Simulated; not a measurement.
With PBE+D3(BJ) (plane waves, PAW), Zr in the hcp (Mg type) structure (P6_3/mmc) relaxes to a = 3.183 Å, c = 5.116 Å. Zr has 12 nearest neighbours from 3.15 Å (anticuboctahedral).

Electronic character: metallic (no gap).

An equation-of-state fit gives a bulk modulus of 97.0 GPa.

Measured, for comparison: V (Å³/atom) 23.18 [static lattice; 0 K; as given in K. Lejaeghere, V. Van Speybroeck, G. Van Oost et al., Critical reviews in solid state and materials sciences (2013), arXiv:1204.2733] against 22.44; B₀ (GPa) 95.9 [static lattice; 0 K; sources disagree; as given in Vázquez-Parga, Fernández-Martínez, Viñes, J. Chem. Theory Comput. (2023), doi:10.1021/acs.jctc.3c00612] against 97.0. The calculation is for a static lattice.

The cell was relaxed with PBE+D3(BJ) under the symmetry of its start. The run is not spin-polarised. The pairwise dispersion correction was not fitted to metals. Axis ratios of metals converge slowly with the k-mesh, so a and c are less sure than the volume. Scalar-relativistic: spin–orbit coupling is off unless named, which matters more the heavier the elements.

Potentials: the later of the program's two PAW sets.
